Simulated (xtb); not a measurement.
xtb input (GFN2-xTB):

```bash
xtb mol.xyz --gfn 2 --sp --chrg -1 --uhf 0
```
mol.xyz:
```
1

I      0.00000000     0.00000000     0.00000000
```

Output:

```
           -------------------------------------------------
          |                Calculation Setup                |
           -------------------------------------------------

           -------------------------------------------------
          |                 G F N 2 - x T B                 |
           -------------------------------------------------

        Reference                      10.1021/acs.jctc.8b01176
      * Hamiltonian:
        H0-scaling (s, p, d)           1.850000    2.230000    2.230000
        zeta-weighting                 0.500000
      * Dispersion:
        s8                             2.700000
        a1                             0.520000
        a2                             5.000000
        s9                             5.000000
      * Repulsion:
        kExp                           1.500000    1.000000
        rExp                           1.000000
      * Coulomb:
        alpha                          2.000000
        third order                    shell-resolved
        anisotropic                    true
        a3                             3.000000
        a5                             4.000000
        cn-shift                       1.200000
        cn-exp                         4.000000
        max-rad                        5.000000

          ...................................................
          :                      SETUP                      :
          :.................................................:
          :  # basis functions                  10          :
          :  # atomic orbitals                   9          :
          :  # shells                            3          :
          :  # electrons                         8          :
          :  max. iterations                   250          :
          :  Hamiltonian                  GFN2-xTB          :
          :  restarted?                      false          :
          :  GBSA solvation                  false          :
          :  PC potential                    false          :
          :  electronic temp.          300.0000000     K    :
          :  accuracy                    1.0000000          :
          :  -> integral cutoff          0.2500000E+02      :
          :  -> integral neglect         0.1000000E-07      :
          :  -> SCF convergence          0.1000000E-05 Eh   :
          :  -> wf. convergence          0.1000000E-03 e    :
          :  Broyden damping             0.4000000          :
          :  net charge                         -1          :
          :  unpaired electrons                  0          :
          ...................................................

 iter      E             dE          RMSdq      gap      omega  full diag
   1     -4.0603556 -0.406036E+01  0.404E+00   14.49      14.5  T
   2     -4.0603556  0.000000E+00  0.323E+00   14.63      14.6  T
   3     -4.0603556  0.000000E+00  0.249E+00   14.76      14.8  T
   4     -4.0603556  0.000000E+00  0.199E+00   14.86      14.9  T
   5     -4.0603556  0.000000E+00  0.159E+00   14.94      14.9  T
   6     -4.0603556  0.000000E+00  0.127E+00   15.01      15.0  T
   7     -4.0603556  0.000000E+00  0.102E+00   15.06      15.1  T
   8     -4.0603556  0.000000E+00  0.816E-01   15.10      15.1  T
   9     -4.0603556  0.000000E+00  0.652E-01   15.14      15.1  T
  10     -4.0603556  0.000000E+00  0.522E-01   15.17      15.2  T
  11     -4.0603556  0.000000E+00  0.418E-01   15.19      15.2  T
  12     -4.0603556  0.000000E+00  0.334E-01   15.21      15.2  T
  13     -4.0603556  0.000000E+00  0.267E-01   15.23      15.2  T
  14     -4.0603556  0.000000E+00  0.214E-01   15.24      15.2  T
  15     -4.0603556  0.000000E+00  0.171E-01   15.25      15.2  T
  16     -4.0603556  0.000000E+00  0.137E-01   15.26      15.3  T
  17     -4.0603556  0.000000E+00  0.109E-01   15.26      15.3  T
  18     -4.0603556  0.000000E+00  0.876E-02   15.27      15.3  T
  19     -4.0603556  0.000000E+00  0.701E-02   15.27      15.3  T
  20     -4.0603556  0.000000E+00  0.560E-02   15.27      15.3  T
  21     -4.0603556  0.000000E+00  0.448E-02   15.28      15.3  T
  22     -4.0603556  0.000000E+00  0.359E-02   15.28      15.3  T
  23     -4.0603556  0.000000E+00  0.287E-02   15.28      15.3  T
  24     -4.0603556  0.000000E+00  0.230E-02   15.28      15.3  T
  25     -4.0603556  0.000000E+00  0.184E-02   15.28      15.3  T
  26     -4.0603556  0.000000E+00  0.147E-02   15.28      15.3  T
  27     -4.0603556  0.000000E+00  0.118E-02   15.28      15.3  T
  28     -4.0603556  0.000000E+00  0.940E-03   15.28      15.3  T
  29     -4.0603556  0.000000E+00  0.752E-03   15.28      15.3  T
  30     -4.0603556  0.000000E+00  0.602E-03   15.29      15.3  T
  31     -4.0603556  0.000000E+00  0.481E-03   15.29      15.3  T
  32     -4.0603556  0.000000E+00  0.385E-03   15.29      15.3  T
  33     -4.0603556  0.000000E+00  0.308E-03   15.29      15.3  T
  34     -4.0603556  0.000000E+00  0.247E-03   15.29      15.3  T
  35     -4.0603556  0.000000E+00  0.197E-03   15.29      15.3  T
  36     -4.0603556  0.000000E+00  0.158E-03   15.29      15.3  T
  37     -4.0603556  0.000000E+00  0.126E-03   15.29      15.3  T
  38     -4.0603556  0.000000E+00  0.101E-03   15.29      15.3  T
  39     -4.0603556  0.000000E+00  0.808E-04   15.29      15.3  T
  40     -4.0603556  0.000000E+00  0.646E-04   15.29      15.3  T

   *** convergence criteria satisfied after 40 iterations ***

         #    Occupation            Energy/Eh            Energy/eV
      -------------------------------------------------------------
         1        2.0000           -0.3932411             -10.7006
         2        2.0000           -0.1374606              -3.7405
         3        2.0000           -0.1374606              -3.7405
         4        2.0000           -0.1374606              -3.7405 (HOMO)
         5                          0.4243068              11.5460 (LUMO)
         6                          0.4243068              11.5460
         7                          0.4243068              11.5460
         8                          0.4243068              11.5460
         9                          0.4243068              11.5460
      -------------------------------------------------------------
                  HL-Gap            0.5617674 Eh           15.2865 eV
             Fermi-level            0.1434231 Eh            3.9027 eV

 SCC (total)                   0 d,  0 h,  0 min,  0.001 sec
 SCC setup                      ...        0 min,  0.000 sec (  4.475%)
 Dispersion                     ...        0 min,  0.000 sec (  1.035%)
 classical contributions        ...        0 min,  0.000 sec (  0.246%)
 integral evaluation            ...        0 min,  0.000 sec ( 10.548%)
 iterations                     ...        0 min,  0.001 sec ( 76.267%)
 molecular gradient             ...        0 min,  0.000 sec (  3.280%)
 printout                       ...        0 min,  0.000 sec (  3.724%)

         :::::::::::::::::::::::::::::::::::::::::::::::::::::
         ::                     SUMMARY                     ::
         :::::::::::::::::::::::::::::::::::::::::::::::::::::
         :: total energy              -4.060355599036 Eh    ::
         :: gradient norm              0.000000000000 Eh/a0 ::
         :: HOMO-LUMO gap             15.286468394728 eV    ::
         ::.................................................::
         :: SCC energy                -4.060355599036 Eh    ::
         :: -> isotropic ES            0.165073124593 Eh    ::
         :: -> anisotropic ES          0.000000000000 Eh    ::
         :: -> anisotropic XC          0.000000000000 Eh    ::
         :: -> dispersion              0.000000000000 Eh    ::
         :: repulsion energy           0.000000000000 Eh    ::
         :: add. restraining           0.000000000000 Eh    ::
Note: The following floating-point exceptions are signalling: IEEE_DENORMAL
normal termination of xtb
         :: total charge              -1.000000000000 e     ::
         :::::::::::::::::::::::::::::::::::::::::::::::::::::

           -------------------------------------------------
          |                Property Printout                |
           -------------------------------------------------

    * Orbital Energies and Occupations

         #    Occupation            Energy/Eh            Energy/eV
      -------------------------------------------------------------
         1        2.0000           -0.3932411             -10.7006
         2        2.0000           -0.1374606              -3.7405
         3        2.0000           -0.1374606              -3.7405
         4        2.0000           -0.1374606              -3.7405 (HOMO)
         5                          0.4243068              11.5460 (LUMO)
         6                          0.4243068              11.5460
         7                          0.4243068              11.5460
         8                          0.4243068              11.5460
         9                          0.4243068              11.5460
      -------------------------------------------------------------
                  HL-Gap            0.5617674 Eh           15.2865 eV
             Fermi-level            0.1434231 Eh            3.9027 eV

     #   Z          covCN         q      C6AA      α(0)
     1  53 I        0.000    -1.000   432.871    35.991

 Mol. C6AA /au·bohr⁶  :        432.871052
 Mol. C8AA /au·bohr⁸  :      39758.992423
 Mol. α(0) /au        :         35.991409

Wiberg/Mayer (AO) data.
largest (>0.10) Wiberg bond orders for each atom

 ---------------------------------------------------------------------------
     #   Z sym  total        # sym  WBO       # sym  WBO       # sym  WBO
 ---------------------------------------------------------------------------
     1  53 I    0.000
 ---------------------------------------------------------------------------

molecular dipole:
                 x           y           z       tot (Debye)
 q only:        0.000       0.000       0.000
   full:        0.000       0.000       0.000       0.000
molecular quadrupole (traceless):
                xx          xy          yy          xz          yz          zz
 q only:        0.000       0.000       0.000       0.000       0.000       0.000
  q+dip:        0.000       0.000       0.000       0.000       0.000       0.000
   full:        0.000       0.000       0.000       0.000       0.000       0.000

           -------------------------------------------------
          | TOTAL ENERGY               -4.060355599036 Eh   |
          | GRADIENT NORM               0.000000000000 Eh/α |
          | HOMO-LUMO GAP              15.286468394728 eV   |
           -------------------------------------------------

------------------------------------------------------------------------
------------------------------------------------------------------------
 total:
 SCF:
```
